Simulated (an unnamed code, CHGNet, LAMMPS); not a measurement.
## hcp Mg, vacancy formation energy

Reference value: 0.73 ± 0.2 eV (measured, midpoint of the printed range, monovacancy, our sources range from 0.73 to 0.79; as tabulated in Houze et al. (2007), arXiv:0708.0075).

Put these levels in order of the vacancy formation energy that they give for hcp Mg, smallest first: CHGNet-r²SCAN, Lennard-Jones jacobson2022 (LAMMPS), PBE (unnamed code), r²SCAN (unnamed code).

CHGNet-r²SCAN (0.21 eV), PBE (0.77 eV), r²SCAN (0.87 eV), Lennard-Jones jacobson2022 (1.47 eV)

Differences against the reference: Lennard-Jones jacobson2022 +0.74 eV, CHGNet-r²SCAN -0.52 eV, PBE +0.040 eV, r²SCAN +0.14 eV.

Sites in the supercell: Lennard-Jones jacobson2022 150, CHGNet-r²SCAN 96, r²SCAN 96, PBE 96. Each level is taken at its own relaxed cell. The unnamed code's density-functional and Hartree–Fock values are scalar-relativistic unless marked +SOC, with PAW data made under PBE.

Empirical potentials (Lennard-Jones jacobson2022) are fitted to chosen data: where that held the value shown, agreement is built in, and what lay outside the fit can be far off. Machine-learned potentials (CHGNet-r²SCAN) are trained on DFT data: a solid inside that data is no test of them.

Differences are worked out from the printed values.
